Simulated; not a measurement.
How the band gap of HfO₂ (P2₁/c, No. 14) moves with the method

The reference, 5.7 eV (measured, temperature not stated, not corrected to a static lattice, our sources range from 5.70 to 5.84; as tabulated in Choudhary et al. (2018), arXiv:1804.01032), is not set against levels without spin–orbit coupling, whose effect on this gap was not computed.

```
level (code)            value (eV)  cell (Å³/atom)
----------------------  ----------  --------------
PBEsol               3.97           11.42
PBE-D3(BJ)           4.04           11.63
PBEsol-D3(BJ)        4.04           11.22
rVV10                3.95           11.95
r²SCAN               4.59           11.53
r²SCAN-D4            4.61           11.47
r²SCAN+rVV10         4.59           11.42
HSE06                5.72           11.56
```

Computed values are for a static lattice. Levels without +SOC have no spin–orbit coupling; where heavier elements are present it shifts gaps, mostly down, and can invert bands.  PBEsol, PBE-D3(BJ), PBEsol-D3(BJ), rVV10, r²SCAN, r²SCAN-D4, r²SCAN+rVV10, HSE06: the relaxation kept the start's symmetry, that of monoclinic HfO₂, the stable phase at ambient conditions. Each level is taken at its own relaxed cell. Cutoffs and k meshes differ between the levels. The program's density-functional and Hartree–Fock values are scalar-relativistic unless marked +SOC, with PAW data made under PBE.

The program is a quantum-chemistry and plane-wave code.
